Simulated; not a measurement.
### Question
P (black phosphorus, Cmce) is relaxed with PBEsol (plane waves, PAW). What lattice parameters of the conventional cell result?

### Answer
a = 3.318 Å, b = 10.303 Å, c = 4.193 Å.

### Question
Give the free coordinates with the occupied sites.

### Answer
In one choice of origin and axes:

| atom | site | symmetry | x | y | z |
|---|---|---|---|---|---|
| P | 8f | m.. | 0.0000 | 0.3948 | 0.4272 |

### Question
Is it a metal or does it have a gap at this level?

### Answer
No gap at this level.

Measured, for comparison: gap (eV) 0.35 [temperature not stated; as given in arXiv:1807.05623] against 0.00. The calculation is for a static lattice.

The cell was relaxed with PBEsol under the symmetry of its start. A crystal of weakly bound layers computed without a dispersion correction: the cell and the soft elastic constants depend strongly on that.

Potentials: the earlier of the program's two PAW sets. The files were generated under PBE; for other functionals the program regenerates the frozen cores, and for LDA and PBEsol the local potential too.
